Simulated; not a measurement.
# AlNH (doublet): from Hartree-Fock to the top rungs at scale of all distances = 2.443, 6-31G

Aim: climb from Hartree-Fock through coupled cluster and multireference methods for AlNH (doublet) at one geometry and basis, and see what each rung misses.

The runs use an electronic-structure code, Gaussian basis; 6-31G, core rule «outside noble gas», up to 6 orbitals frozen.

The runs, in order: UHF; CCSD(T) on ROHF; CCSD(T) on UHF; BCCD(T) on ROHF; CISD; CCSDT(Q) on ROHF; CCSDT(Q) on UHF; CISDTQ; CCSDTQ on ROHF; CASSCF and MRCISD+Q, 3 electrons in 3 orbitals; CASSCF and NEVPT2, 3 electrons in 3 orbitals; CASSCF and MRCISD+Q, 9 electrons in 9 orbitals; CASSCF and NEVPT2, 9 electrons in 9 orbitals.

16 further runs of the same task are left out: 1 for a known fault of the program, 11 that didn't finish, 4 set aside as unsound or not needed.

## Step 1: What is computed

The geometry derives from a PBE0/def2-TZVP stationary point (not a proven minimum). All distances are scaled together.

3 atoms, charge 0, spin multiplicity 2.

Atoms are counted from 1 here; the program's logs count them from 0.

No contacts short enough for the rule that draws bonds.

Geometry (Å):

| atom | x (Å) | y (Å) | z (Å) |
| --- | --- | --- | --- |
| Al1 | 0.0000 | 0.0000 | 0.1242 |
| N2 | 0.0000 | 0.0000 | -4.1085 |
| H3 | 0.0000 | 0.0000 | 3.9844 |

In the tables R marks a restricted open-shell determinant and U an unrestricted one; 'pair' is the active space of 3 electrons in 3 orbitals; 'valence' is the active space of 9 electrons in 9 orbitals; energies count from the table's Hartree-Fock row.

## Step 2: UHF

in.yaml reads:

```yaml
crystal:
  periodic: [false, false, false]
  atoms:
    - {symbol: Al, position_ang: [0.000000, 0.000000, 0.124185]}
    - {symbol: N, position_ang: [0.000000, 0.000000, -4.108542]}
    - {symbol: H, position_ang: [0.000000, 0.000000, 3.984357]}
basis:
  gaussian: {orbitals: 6-31G}
magnetization: {spin_polarized: true, initial_magnetization: 1}
hamiltonian: {xc: hf}
output: {orbitals: {seedname: orbitals}}
```

On the command line:

```
$ dft run in.yaml --threads 1 --pin off --events-out ev --progress --plain --max-ram 2393MiB
```

Output (excerpt; [...] marks lines left out):

```text
Functional definition: HF
  name "HF"
  cite "Fock, Z. Phys. 61, 126 (1930) doi:10.1007/BF01340294"
  parent pbe
[...]
303 factors; integrals over basis functions are off by at most 2.5e-4 eV
[...]
mean field -8074.64444634 eV, -296.7377102123 hartree, gradient 1.1e-6 eV, S^2 2.754613; 12 other end points of the search recorded, 0 dependent functions left out
reference -8074.64444634 eV, -296.7377102123 hartree; 11, 10 occupied and 13, 14 virtual orbitals, 303 factors
Total energy: -8074.64444634 eV, -296.7377102123 hartree
```

Run time: 0.9 s. Hardware: 1 thread of Arm Neoverse V1, shared host.

From the report: ⟨S²⟩ of the determinant 2.755 (pure doublet: 0.75). The determinant is far from a pure spin state, so its energy mixes those of several spin states (harmless only where they are near-degenerate, as at dissociation).

## Step 3: CCSD(T) on ROHF

in.yaml, as its differences from that of step 2:

```diff
@@ -8,4 +8,3 @@
   gaussian: {orbitals: 6-31G}
-magnetization: {spin_polarized: true, initial_magnetization: 1}
-hamiltonian: {xc: hf}
-output: {orbitals: {seedname: orbitals}}
+magnetization: {spin_polarized: false, initial_magnetization: 1}
+correlation: {method: ccsd_t, electrons: outside_noble_gas}
```

Same command.

Output (excerpt; [...] marks lines left out):

```text
Functional definition: HF
  name "HF"
  cite "Fock, Z. Phys. 61, 126 (1930) doi:10.1007/BF01340294"
  parent pbe
[...]
303 factors; integrals over basis functions are off by at most 2.5e-4 eV
[...]
mean field -8068.87050183 eV, -296.5255216653 hartree, gradient 3.0e-6 eV, S^2 0.750000; 21 other end points of the search recorded, 0 dependent functions left out
[...]
determinant -8068.87050183 eV, -296.5255216653 hartree, with singles and doubles -8072.94565088 eV, -296.6752806306 hartree
determinant -8068.86540883 eV, -296.5253345009 hartree, with singles and doubles -8073.09343605 eV, -296.6807116354 hartree
[...]
second order -2.65149065 eV of doubles, -0.00709909 eV of singles
cycle   1  -3.22283289 eV  change   -8.8e-1 eV  update   1.6e-1
[...]
cycle  47  -4.63689617 eV  change    3.1e-7 eV  update   2.7e-6
perturbative correction -0.20951274 eV, -0.0076994511 hartree
WARN: these amplitudes may be one of several solutions (largest doubles amplitude 0.55, level shift 1.88 eV)
WARN: in the space of 8 natural orbitals, full CI finds another state of this spin 2.572 eV below this run's state, or below the method's energy where it doesn't find this run's state
WARN: the method's energy lies above the unrestricted determinant's, so it is not that of the lowest state
Total energy: -8073.71181773 eV, -296.7034367432 hartree
```

Run time: 5.5 s. Hardware: 1 thread of Arm Neoverse V1, shared host.

From the report: correlation -4.8464 eV; T1 0.101; largest double amplitude 0.55. The report flags that the cluster equations may have other roots.

## Step 4: CCSD(T) on UHF

in.yaml, as its differences from that of step 3:

```diff
@@ -8,3 +8,3 @@
   gaussian: {orbitals: 6-31G}
-magnetization: {spin_polarized: false, initial_magnetization: 1}
+magnetization: {spin_polarized: true, initial_magnetization: 1}
 correlation: {method: ccsd_t, electrons: outside_noble_gas}
```

The command is unchanged.

Output (excerpt; [...] marks lines left out):

```text
Functional definition: HF
  name "HF"
  cite "Fock, Z. Phys. 61, 126 (1930) doi:10.1007/BF01340294"
  parent pbe
[...]
303 factors; integrals over basis functions are off by at most 2.5e-4 eV
[...]
mean field -8074.64444634 eV, -296.7377102123 hartree, gradient 1.1e-6 eV, S^2 2.754613; 32 other end points of the search recorded, 0 dependent functions left out
[...]
6 core orbitals not correlated: weight in the atoms' cores, before any rotation towards them, 1.000 or more for the frozen orbitals, at most 0.000 for the correlated occupied ones
reference -8074.64444634 eV, -296.7377102123 hartree; 5, 4 occupied and 13, 14 virtual orbitals, 303 factors
second order -1.19687102 eV of doubles, -0.00000000 eV of singles
cycle   1  -1.72767593 eV  change   -4.4e-6 eV  update   6.1e-6
perturbative correction -0.00789577 eV, -0.0002901643 hartree
Total energy: -8076.38001804 eV, -296.8014912961 hartree
```

Run time: 3.9 s. Hardware: 1 thread of Arm Neoverse V1, shared host.

From the report: ⟨S²⟩ of the determinant 2.755 (pure doublet: 0.75); correlation -1.7356 eV; T1 0.006; largest double amplitude 0.11. The determinant is far from a pure spin state, so its energy mixes those of several spin states (harmless only where they are near-degenerate, as at dissociation).

## Step 5: BCCD(T) on ROHF

in.yaml, as its differences from that of step 4:

```diff
@@ -8,3 +8,3 @@
   gaussian: {orbitals: 6-31G}
-magnetization: {spin_polarized: true, initial_magnetization: 1}
-correlation: {method: ccsd_t, electrons: outside_noble_gas}
+magnetization: {spin_polarized: false, initial_magnetization: 1}
+correlation: {method: bccd_t, electrons: outside_noble_gas}
```

The command is unchanged.

Output (excerpt; [...] marks lines left out):

```text
Functional definition: HF
  name "HF"
  cite "Fock, Z. Phys. 61, 126 (1930) doi:10.1007/BF01340294"
  parent pbe
[...]
303 factors; integrals over basis functions are off by at most 2.5e-4 eV
[...]
mean field -8068.87050183 eV, -296.5255216653 hartree, gradient 3.0e-6 eV, S^2 0.750000; 21 other end points of the search recorded, 0 dependent functions left out
[...]
determinant -8068.87050183 eV, -296.5255216653 hartree, with singles and doubles -8072.94565088 eV, -296.6752806306 hartree
determinant -8068.86540883 eV, -296.5253345009 hartree, with singles and doubles -8073.09343605 eV, -296.6807116354 hartree
[...]
second order -2.65149065 eV of doubles, -0.00709909 eV of singles
cycle   1  -4.80446961 eV  change   -1.7e-1 eV  update   1.9e-1
[...]
cycle 149  -4.62642272 eV  change   -8.5e-6 eV  update   6.4e-6
perturbative correction -0.16836773 eV, -0.0061874001 hartree
WARN: these amplitudes may be one of several solutions (largest doubles amplitude 0.54, level shift 1.88 eV)
WARN: in the space of 8 natural orbitals, full CI finds another state of this spin 2.566 eV below this run's state, or below the method's energy where it doesn't find this run's state
WARN: the method's energy lies above the unrestricted determinant's, so it is not that of the lowest state
Total energy: -8073.66019928 eV, -296.7015398000 hartree
```

It took 6.5 s on 1 thread of Arm Neoverse V1, shared host.

From the report: correlation -4.7948 eV; largest double amplitude 0.54. The report flags that the cluster equations may have other roots.

## Step 6: CISD

in.yaml, as its differences from that of step 5:

```diff
@@ -9,2 +9,2 @@
 magnetization: {spin_polarized: false, initial_magnetization: 1}
-correlation: {method: bccd_t, electrons: outside_noble_gas}
+correlation: {active_space: {ras: {orbitals: [4, 1, 13], electrons: 9, max_holes: 2, max_particles: 2}, fixed_orbitals: true}}
```

Launched as before.

Output (excerpt; [...] marks lines left out):

```text
Functional definition: HF
  name "HF"
  cite "Fock, Z. Phys. 61, 126 (1930) doi:10.1007/BF01340294"
  parent pbe
[...]
303 factors; integrals over basis functions are off by at most 2.5e-4 eV
[...]
mean field -8068.87050183 eV, -296.5255216653 hartree, gradient 3.0e-6 eV, S^2 0.750000; 19 other end points of the search recorded, 0 dependent functions left out
reference -8068.87050183 eV, -296.5255216653 hartree; 11, 10 occupied and 13, 14 virtual orbitals, 303 factors
state -8074.07981029 eV, -296.7169602204 hartree
Total energy: -8074.07981029 eV, -296.7169602204 hartree
```

Run time: 1.4 s. Hardware: 1 thread of Arm Neoverse V1, shared host.

From the report: 1,920 determinants.

## Step 7: CCSDT(Q) on ROHF

in.yaml, as its differences from that of step 6:

```diff
@@ -9,2 +9,2 @@
 magnetization: {spin_polarized: false, initial_magnetization: 1}
-correlation: {active_space: {ras: {orbitals: [4, 1, 13], electrons: 9, max_holes: 2, max_particles: 2}, fixed_orbitals: true}}
+correlation: {method: ccsdt_q, electrons: outside_noble_gas}
```

Launched as before.

Output:

```text
Functional definition: HF
  name "HF"
  cite "Fock, Z. Phys. 61, 126 (1930) doi:10.1007/BF01340294"
  parent pbe
  exchange = exact_x
  correlation = 0
482 factors; integrals over basis functions are off by at most 2.4e-7 eV
mean field evaluation 1: about -8041.0716 eV, gradient 4.8e1 eV
mean field evaluation 2: about -8041.0729 eV, gradient 4.8e1 eV
mean field evaluation 4: about -7979.2550 eV, gradient 6.6e1 eV
mean field evaluation 8: about -8065.3146 eV, gradient 2.5e1 eV
mean field evaluation 16: about -8068.1476 eV, gradient 2.2e-3 eV
mean field evaluation 32: about -8066.5696 eV, gradient 1.4e1 eV
mean field evaluation 64: about -8068.8706 eV, gradient 4.7e-3 eV
mean field evaluation 96: about -8068.1476 eV, gradient 4.9e-4 eV
mean field evaluation 128: about -8068.7623 eV, gradient 3.9e0 eV
mean field evaluation 160: about -8068.8562 eV, gradient 1.7e-1 eV
mean field evaluation 192: about -8067.0499 eV, gradient 2.1e0 eV
mean field evaluation 224: about -8068.8702 eV, gradient 1.6e-2 eV
mean field evaluation 256: about -8068.8700 eV, gradient 2.1e-2 eV
mean field evaluation 288: about -8068.8654 eV, gradient 7.7e-6 eV
mean field evaluation 320: about -8068.5243 eV, gradient 5.8e0 eV
mean field evaluation 352: about -8068.8649 eV, gradient 5.7e-1 eV
mean field evaluation 384: about -8065.2037 eV, gradient 2.1e1 eV
mean field evaluation 416: about -8066.9266 eV, gradient 1.1e1 eV
mean field evaluation 448: about -8068.7343 eV, gradient 2.2e0 eV
mean field evaluation 480: about -8065.4205 eV, gradient 1.4e1 eV
mean field evaluation 512: about -8059.1691 eV, gradient 1.6e-1 eV
mean field evaluation 544: about -8068.8705 eV, gradient 1.5e-2 eV
mean field evaluation 576: about -8068.8284 eV, gradient 1.7e0 eV
mean field evaluation 608: about -8065.3494 eV, gradient 1.7e1 eV
mean field evaluation 640: about -8060.8197 eV, gradient 1.7e-3 eV
mean field evaluation 672: about -8060.4199 eV, gradient 7.3e-3 eV
mean field evaluation 704: about -8059.7876 eV, gradient 5.2e0 eV
mean field evaluation 736: about -8059.0846 eV, gradient 1.1e-3 eV
mean field evaluation 768: about -8059.2580 eV, gradient 2.6e0 eV
mean field evaluation 800: about -8059.1565 eV, gradient 2.0e-1 eV
mean field evaluation 832: about -8068.8654 eV, gradient 3.1e-6 eV
mean field evaluation 864: about -8067.3939 eV, gradient 6.5e0 eV
mean field evaluation 896: about -8060.1316 eV, gradient 1.1e1 eV
mean field evaluation 928: about -8068.5851 eV, gradient 3.2e0 eV
mean field evaluation 960: about -8065.3433 eV, gradient 8.5e0 eV
mean field evaluation 992: about -8060.6178 eV, gradient 5.0e0 eV
mean field evaluation 1024: about -8059.0846 eV, gradient 8.6e-4 eV
mean field evaluation 1056: about -8063.3778 eV, gradient 1.6e1 eV
mean field evaluation 1088: about -8068.7160 eV, gradient 4.7e0 eV
mean field evaluation 1120: about -8068.8706 eV, gradient 2.3e-3 eV
mean field evaluation 1152: about -8067.2955 eV, gradient 1.9e-4 eV
mean field evaluation 1184: about -8059.1561 eV, gradient 1.4e0 eV
mean field evaluation 1216: about -8058.1080 eV, gradient 4.2e1 eV
mean field evaluation 1248: about -8066.7520 eV, gradient 8.3e-1 eV
mean field evaluation 1280: about -8066.8902 eV, gradient 1.6e0 eV
mean field evaluation 1312: about -8066.7911 eV, gradient 1.9e0 eV
mean field evaluation 1344: about -8067.1546 eV, gradient 5.0e0 eV
mean field evaluation 1376: about -8066.8962 eV, gradient 1.4e0 eV
mean field evaluation 1408: about -8066.8288 eV, gradient 1.3e0 eV
mean field evaluation 1440: about -8068.8693 eV, gradient 2.2e-2 eV
mean field evaluation 1472: about -8060.8197 eV, gradient 2.5e-4 eV
mean field -8068.87055015 eV, -296.5255234410 hartree, gradient 3.0e-6 eV, S^2 0.750000; 21 other end points of the search recorded, 0 dependent functions left out
[... 14 lines left out ...]
determinant -8068.87055015 eV, -296.5255234410 hartree, with singles and doubles -8072.94572311 eV, -296.6752832851 hartree
determinant -8068.86543852 eV, -296.5253355922 hartree, with singles and doubles -8073.09348037 eV, -296.6807132644 hartree
determinant -8068.85509604 eV, -296.5249555129 hartree, with singles and doubles -8072.97625077 eV, -296.6764051559 hartree
determinant -8068.14762460 eV, -296.4989564173 hartree, with singles and doubles -8072.63583614 eV, -296.6638951492 hartree
determinant -8067.29554262 eV, -296.4676429818 hartree, with singles and doubles -8071.88462494 eV, -296.6362886465 hartree
determinant -8066.93222942 eV, -296.4542914680 hartree, with singles and doubles -8071.35813638 eV, -296.6169405488 hartree
determinant -8066.74689009 eV, -296.4474803735 hartree, with singles and doubles -8070.39338711 eV, -296.5814866672 hartree
determinant -8068.87055015 eV, -296.5255234410 hartree, with singles and doubles -8073.40647009 eV, -296.6922154244 hartree
determinant -8068.86543852 eV, -296.5253355922 hartree, with singles and doubles -8073.50236897 eV, -296.6957396431 hartree
determinant -8068.85509604 eV, -296.5249555129 hartree, with singles and doubles -8073.46102533 eV, -296.6942202923 hartree
determinant -8068.14762460 eV, -296.4989564173 hartree, with singles and doubles -8073.35006412 eV, -296.6901425431 hartree
unrestricted determinant -8074.64451663 eV, -296.7377127955 hartree, S^2 2.7546
6 core orbitals not correlated: weight in the atoms' cores, before any rotation towards them, 1.000 or more for the frozen orbitals, at most 0.000 for the correlated occupied ones
[... 1 line left out ...]
second order -2.65152876 eV of doubles, -0.00709911 eV of singles
[... 299 lines left out ...]
the amplitudes didn't converge, or were refused; trying again from the screening CCSD amplitudes
[... 299 lines left out ...]
Error: not converged in 300 cycles: update norm 1.266e-4, energy change -7.884e-7 eV, smallest ratio of the change in the update to the step in singles and doubles: 2.1e-2
```

Wall time 34 s (1 thread of Arm Neoverse V1, shared host).

The run did not converge; it gives no energy for the table.

## Step 8: CCSDT(Q) on UHF

in.yaml, as its differences from that of step 7:

```diff
@@ -8,3 +8,3 @@
   gaussian: {orbitals: 6-31G}
-magnetization: {spin_polarized: false, initial_magnetization: 1}
+magnetization: {spin_polarized: true, initial_magnetization: 1}
 correlation: {method: ccsdt_q, electrons: outside_noble_gas}
```

The command is unchanged.

Output (excerpt; [...] marks lines left out):

```text
Functional definition: HF
  name "HF"
  cite "Fock, Z. Phys. 61, 126 (1930) doi:10.1007/BF01340294"
  parent pbe
[...]
482 factors; integrals over basis functions are off by at most 2.4e-7 eV
[...]
mean field -8074.64451663 eV, -296.7377127955 hartree, gradient 9.8e-7 eV, S^2 2.754612; 30 other end points of the search recorded, 0 dependent functions left out
[...]
reference -8074.64451663 eV, -296.7377127955 hartree; 5, 4 occupied and 13, 14 virtual orbitals, 482 factors
second order -1.19687935 eV of doubles, -0.00000000 eV of singles
cycle   1  -1.53066314 eV  change   -3.3e-1 eV  update   6.1e-2
[...]
cycle  58  -1.73848977 eV  change   -1.6e-8 eV  update   7.9e-7
perturbative correction -0.00017868 eV, -0.0000065663 hartree
Total energy: -8076.38318508 eV, -296.8016076825 hartree
```

Run time: 14 s. Hardware: 1 thread of Arm Neoverse V1, shared host.

From the report: ⟨S²⟩ of the determinant 2.755 (pure doublet: 0.75); correlation -1.7387 eV; T1 0.006; largest double amplitude 0.11. The determinant is far from a pure spin state, so its energy mixes those of several spin states (harmless only where they are near-degenerate, as at dissociation).

## Step 9: CISDTQ

in.yaml, as its differences from that of step 8:

```diff
@@ -8,3 +8,3 @@
   gaussian: {orbitals: 6-31G}
-magnetization: {spin_polarized: true, initial_magnetization: 1}
-correlation: {method: ccsdt_q, electrons: outside_noble_gas}
+magnetization: {spin_polarized: false, initial_magnetization: 1}
+correlation: {active_space: {ras: {orbitals: [4, 1, 13], electrons: 9, max_holes: 4, max_particles: 4}, fixed_orbitals: true}}
```

The command is unchanged.

Output (excerpt; [...] marks lines left out):

```text
Functional definition: HF
  name "HF"
  cite "Fock, Z. Phys. 61, 126 (1930) doi:10.1007/BF01340294"
  parent pbe
[...]
303 factors; integrals over basis functions are off by at most 2.5e-4 eV
[...]
mean field -8068.87050183 eV, -296.5255216653 hartree, gradient 3.0e-6 eV, S^2 0.750000; 19 other end points of the search recorded, 0 dependent functions left out
reference -8068.87050183 eV, -296.5255216653 hartree; 11, 10 occupied and 13, 14 virtual orbitals, 303 factors
state -8076.22178525 eV, -296.7956763481 hartree
Total energy: -8076.22178525 eV, -296.7956763481 hartree
```

It took 20 s on 1 thread of Arm Neoverse V1, shared host.

From the report: 257,200 determinants.

(Continued in part 2 of 3.)
